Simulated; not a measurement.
With PBE (plane waves, PAW), W in the bcc (W type) structure (Im-3m) relaxes to a = 3.184 Å.

Electronic character: metallic (no gap).

The bulk modulus is 3040 kbar. The relaxed-ion elastic constants in GPa are C11 = 514, C12 = 198, C44 = 142. The elastic constants imply a Debye temperature near 368 K.

Measured, for comparison: a (Å) 3.160 [static lattice; 0 K; as given in Daniel Mejia-Rodriguez, S. B. Trickey, Physical review. B. (2018), arXiv:1807.09216] against 3.184; B₀ (GPa) 312 [static lattice; 0 K; as given in Vázquez-Parga, Fernández-Martínez, Viñes, J. Chem. Theory Comput. (2023), doi:10.1021/acs.jctc.3c00612] against 304; C11 (GPa) 533 [0 K or low temperature; 0 K; as given in Rui Wang, Xiaoxiao Ma, Linfeng Zhang et al., Physical Review Materials (2022), arXiv:2209.12322] against 514. The calculation is for a static lattice.

The cell was relaxed with PBE under the symmetry of its start. The run is not spin-polarised. As this level gives no gap, shear constants depend on the k-mesh and smearing (Fermi–Dirac, 0.1 eV here). Scalar-relativistic: spin–orbit coupling is off unless named, which matters more the heavier the elements.

Potentials: the later of the program's two PAW sets.
